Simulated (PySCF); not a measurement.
# Ethenylcyclopropane (C₅H₈): NMR shifts and spin-spin couplings at several levels of theory, part 4 of 4

PySCF 2.14.0. Atoms count from 0.

## 14. Spin-spin couplings: CAM-B3LYP/pcJ-1

Job settings and geometry (Å):

```
{"job": {"kind": "j", "xc": "CAM-B3LYP", "basis": "pcJ-1"}, "charge": 0, "multiplicity": 1}
C      1.696426     0.017183     1.041479
C      1.252017     0.056471    -0.216185
C     -0.100638    -0.328824    -0.683855
C     -1.230746     0.673114    -0.645341
C     -1.252780    -0.525604     0.252803
H      2.706263     0.348797     1.295448
H      1.073434    -0.350065     1.862474
H      1.928024     0.418517    -1.001423
H     -0.092943    -0.968660    -1.574187
H     -1.017822     1.643391    -0.188221
H     -1.918988     0.710479    -1.494074
H     -1.085224    -0.363727     1.320505
H     -1.957111    -1.331129     0.030388
```

Method: CAM-B3LYP/pcJ-1 indirect spin-spin coupling, non-relativistic, gas phase.

The log of the run:

```text
coarse grid: 10392 points
cycle   1  E = -195.1146184938  dE =  6.753e-01  |g| = 2.836e-01  |ddm| = 2.791e+00
cycle   2  E = -195.1267831318  dE = -1.216e-02  |g| = 2.029e-01  |ddm| = 3.970e-01
cycle   3  E = -195.1367412617  dE = -9.958e-03  |g| = 3.274e-02  |ddm| = 1.704e-01
cycle   4  E = -195.1369780747  dE = -2.368e-04  |g| = 1.213e-02  |ddm| = 3.428e-02
cycle   5  E = -195.1370097077  dE = -3.163e-05  |g| = 3.987e-03  |ddm| = 1.085e-02
cycle   6  E = -195.1370133938  dE = -3.686e-06  |g| = 1.049e-03  |ddm| = 3.602e-03
final grid: 99016 points
cycle   7  E = -195.1811609696  dE = -8.588e-05  |g| = 4.074e-03  |ddm| = 1.312e-02
cycle   8  E = -195.1811614233  dE = -4.538e-07  |g| = 3.679e-03  |ddm| = 6.209e-03
cycle   9  E = -195.1811647146  dE = -3.291e-06  |g| = 4.973e-04  |ddm| = 3.001e-03
cycle  10  E = -195.1811647492  dE = -3.458e-08  |g| = 3.231e-04  |ddm| = 5.374e-04
cycle  11  E = -195.1811647736  dE = -2.435e-08  |g| = 2.878e-05  |ddm| = 2.184e-04
cycle  12  E = -195.1811647738  dE = -1.872e-10  |g| = 1.507e-05  |ddm| = 4.326e-05
converged SCF energy = -195.1811647738

Indirect spin-spin couplings (Hz)
  i      j    bonds     total        FC       PSO       DSO        SD
  0 C    1 C    1     76.972    87.059   -10.230     0.143         -
  0 C    2 C    2     -0.386    -0.028    -0.321    -0.036         -
  0 C    3 C    3      3.132     3.001     0.179    -0.048         -
  0 C    4 C    3      4.502     4.641    -0.136    -0.004         -
  0 C    5 H    1    166.517   165.516     0.472     0.530         -
  0 C    6 H    1    161.071   160.061     0.417     0.592         -
  0 C    7 H    2      0.537     2.278    -1.227    -0.514         -
  0 C    8 H    3      5.979     6.096     0.333    -0.450         -
  0 C    9 H    4     -0.475    -0.469     0.011    -0.017         -
  0 C   10 H    4      0.631     0.630     0.381    -0.379         -
  0 C   12 H    4      0.160     0.277     0.177    -0.294         -
  1 C    2 C    1     57.658    58.978    -1.560     0.241         -
  1 C    3 C    2     -3.125    -2.883    -0.231    -0.011         -
  1 C    4 C    2     -1.517    -1.361    -0.133    -0.023         -
  1 C    5 H    2     -0.287     1.553    -1.333    -0.508         -
  1 C    6 H    2     -2.581    -0.629    -1.476    -0.476         -
  1 C    7 H    1    157.967   156.967     0.215     0.784         -
  1 C    8 H    2     -2.006    -1.842     0.005    -0.170         -
  1 C    9 H    3      5.785     5.715    -0.026     0.097         -
  1 C   10 H    3      2.362     2.420     0.322    -0.380         -
  1 C   11 H    3      5.037     5.268    -0.228    -0.002         -
  1 C   12 H    3      2.905     2.994     0.320    -0.409         -
  2 C    3 C    1     13.665    14.295    -0.826     0.196         -
  2 C    4 C    1     17.249    18.113    -1.064     0.201         -
  2 C    5 H    3     12.948    13.059     0.331    -0.442         -
  2 C    6 H    3      7.789     7.885    -0.098     0.003         -
  2 C    7 H    2      5.802     6.006    -0.050    -0.154         -
  2 C    8 H    1    161.923   160.226     0.686     1.011         -
  2 C    9 H    2     -2.167    -2.292     0.384    -0.259         -
  2 C   10 H    2     -1.798    -1.890     0.383    -0.290         -
  2 C   11 H    2     -2.531    -2.669     0.407    -0.269         -
  2 C   12 H    2     -1.488    -1.563     0.357    -0.282         -
  3 C    4 C    1     15.921    16.630    -0.877     0.167         -
  3 C    5 H    4     -1.943    -1.963     0.323    -0.304         -
  3 C    6 H    4     -2.015    -1.980     0.094    -0.129         -
  3 C    7 H    3      1.222     1.266     0.170    -0.214         -
  3 C    8 H    2     -3.412    -3.496     0.364    -0.280         -
  3 C    9 H    1    167.358   165.930     0.635     0.793         -
  3 C   10 H    1    166.482   165.010     0.709     0.762         -
  3 C   11 H    2     -2.073    -2.133     0.397    -0.337         -
  3 C   12 H    2     -2.372    -2.465     0.468    -0.375         -
  4 C    5 H    4      0.535     0.562     0.293    -0.320         -
  4 C    6 H    4      0.297     0.259    -0.198     0.236         -
  4 C    7 H    3      5.838     5.906     0.412    -0.479         -
  4 C    8 H    2     -0.702    -0.750     0.350    -0.302         -
  4 C    9 H    2     -1.755    -1.851     0.436    -0.340         -
  4 C   10 H    2     -2.254    -2.337     0.459    -0.376         -
  4 C   11 H    1    164.567   163.021     0.713     0.833         -
  4 C   12 H    1    166.149   164.597     0.767     0.785         -
  5 H    6 H    2      1.360     1.147     3.605    -3.392         -
  5 H    7 H    3     12.013    12.469     0.137    -0.594         -
  5 H    8 H    4     -1.805    -1.678     1.535    -1.662         -
  5 H    9 H    5      0.328     0.404     0.580    -0.656         -
  5 H   10 H    5      0.358     0.438     1.274    -1.353         -
  5 H   11 H    5     -0.186    -0.115     0.842    -0.913         -
  5 H   12 H    5     -0.192    -0.086     1.316    -1.421         -
  6 H    7 H    3     18.201    18.730     2.677    -3.206         -
  6 H    8 H    4     -2.364    -2.214     1.306    -1.456         -
  6 H    9 H    5      0.202     0.282    -0.030    -0.050         -
  6 H   11 H    5     -0.272    -0.485    -2.536     2.749         -
  6 H   12 H    5     -0.211    -0.146     0.540    -0.604         -
  7 H    8 H    3      4.802     4.875     0.311    -0.384         -
  7 H   10 H    4     -0.247    -0.166     0.995    -1.076         -
  7 H   11 H    4     -0.937    -0.792     1.570    -1.714         -
  7 H   12 H    4      0.455     0.524     1.705    -1.775         -
  8 H    9 H    3      5.816     5.867     2.681    -2.731         -
  8 H   10 H    3     10.157    10.213     0.121    -0.178         -
  8 H   11 H    3      6.300     6.347     2.717    -2.763         -
  8 H   12 H    3      8.719     8.786     0.140    -0.207         -
  9 H   10 H    2     -4.529    -4.654     3.106    -2.981         -
  9 H   11 H    3     10.590    10.664     0.181    -0.255         -
  9 H   12 H    3      6.710     6.768     2.729    -2.787         -
 10 H   11 H    3      6.255     6.317     2.675    -2.738         -
 10 H   12 H    3     10.020    10.102     0.418    -0.500         -
 11 H   12 H    2     -5.895    -6.041     3.020    -2.873         -
```

It took 35 s on 1 thread of Arm Neoverse V2, shared host; peak memory 1 GiB.

Key values: J(C0,H5) 166.5 Hz, J(C3,H10) 166.3 Hz, J(C3,H9) 166.0 Hz (means over like pairs).

## 15. Run by run: NMR shifts

Shifts (ppm) of some atoms, chosen among heavy atoms and hydrogens apart, means over like atoms, with basis size and wall time:

| run | C1 | C0 | C2 | C3 | H7 | H10 | H9 | functions | time |
| --- | --- | --- | --- | --- | --- | --- | --- | --- | --- |
| PBE0/cc-pVDZ | 140.2 | 112.7 | 17.2 | 7.5 | 6.40 | 0.45 | 0.40 | 110 | 8.3 s |
| PBE0/cc-pVTZ | 147.4 | 116.3 | 16.4 | 6.5 | 6.62 | 0.55 | 0.48 | 262 | 30 s |
| PBE0/aug-cc-pVDZ | 141.8 | 111.4 | 16.7 | 6.5 | 6.74 | 0.57 | 0.50 | 187 | 18 s |
| PBE0/IGLO-III | 152.5 | 119.9 | 16.5 | 6.5 | 6.66 | 0.55 | 0.47 | 255 | 27 s |
| PBE0/pcSseg-0 | 151.0 | 126.3 | 15.5 | 8.4 | 6.28 | 0.84 | 0.74 | 61 | 3.6 s |
| measured | – | – | 14.7 | 6.6 | 5.32 | – | – | – | – |

Measured: solution, not stated per compound (mostly CDCl3 or CCl4); Pretsch, Buehlmann, Badertscher, Structure Determination of Organic Compounds, 4th ed. (2009).

## 16. Run by run: spin-spin couplings

Couplings (Hz), each a mean over the pairs like the one named, with basis size and wall time:

| run | C3–H10 | C3–H9 | C0–H5 | C2–H8 | C0–H6 | C1–H7 | C0–C1 | functions | time |
| --- | --- | --- | --- | --- | --- | --- | --- | --- | --- |
| LDA/pcJ-1 | 132.6 | 131.7 | 131.7 | 128.0 | 125.7 | 124.1 | 58.0 | 215 | 14 s |
| PBE/pcJ-1 | 155.9 | 155.6 | 154.9 | 151.4 | 149.2 | 146.7 | 70.5 | 215 | 21 s |
| KT2/pcJ-1 | 167.1 | 166.4 | 166.3 | 162.2 | 158.8 | 156.2 | 59.0 | 215 | 22 s |
| PBE0/pcJ-1 | 160.3 | 159.8 | 160.1 | 156.3 | 154.7 | 152.4 | 76.0 | 215 | 25 s |
| B97-2/pcJ-1 | 153.4 | 153.0 | 154.0 | 148.6 | 149.0 | 145.7 | 75.2 | 215 | 24 s |
| CAM-B3LYP/pcJ-1 | 166.3 | 166.0 | 166.5 | 161.9 | 161.1 | 158.0 | 77.0 | 215 | 35 s |

## 17. Outcome

What follows sums up all 4 parts.

| quantity | value |
| --- | --- |
| point group | C1 |
| rotational constants (main isotopes) | 11.59, 3.68, 3.32 GHz |
| ¹³C shifts against TMS (PBE0/cc-pVDZ, means over atoms taken as alike) | 140.2, 112.7, 17.2, 7.5 ppm |
| ¹H shifts against TMS (PBE0/cc-pVDZ, means over atoms taken as alike) | 6.40, 5.09, 5.05, 1.15, 0.45, 0.40 ppm |
| measured, and computed on the same scale | C2 δ 14.7, 17.2; C3 δ 6.6, 7.5; H7 δ 5.32, 6.40; H5 δ 4.84, 5.05; H6 δ 5.04, 5.09; H8 δ 1.35, 1.15 ppm |
| largest coupling of the table (LDA/pcJ-1) | ¹J(C,H) C3–H10, 132.6 Hz |
| range of the shift of C0 | 111.4 to 126.3 ppm |
| range of J(C3,H10), mean over like pairs | 132.6 to 167.1 Hz |
| property runs in this session | 12, of which 0 failed and 1 gave unsound results |

Single values in the summary come from the first run of each kind that ended normally (PBE0/cc-pVDZ; LDA/pcJ-1), which need not be the best level. Relaxing lowered the energy by 0.133 eV in 11 steps; the close pair that moved most is C1–C2, from 1.464 to 1.482 Å. No frequency check was run at this level, so the end point may be a saddle. 2 measured ¹³C shifts can be compared: mean absolute error 1.7 ppm, mean signed error +1.7 ppm. Vibration, temperature and solvent are missing from the calculation, and it holds one conformer, so part of the miss against the measured shifts is not the functional's. In the run at LDA/pcJ-1, the largest coupling of the table is C3–H10 (mean over like pairs), 132.6 Hz, of which the Fermi-contact term gives 131.0 Hz. Couplings across rotatable bonds belong to this one conformer; where others are populated, the observed values are averages. The 6 measured couplings differ from the computed sizes by 1.4 Hz on average; vibrational averaging and surroundings are not included. In ppm, C0 moves most: its shift spreads over 14.8 ppm, from 111.4 (PBE0/aug-cc-pVDZ) to 126.3 (PBE0/pcSseg-0). For the 4 measured ¹H shifts, PBE0/cc-pVDZ misses least (0.38 ppm, 8.3 s) and PBE0/pcSseg-0 most (0.50 ppm, 3.6 s). One molecule ranks no method: errors cancel, and vibration and temperature are missing from all runs.
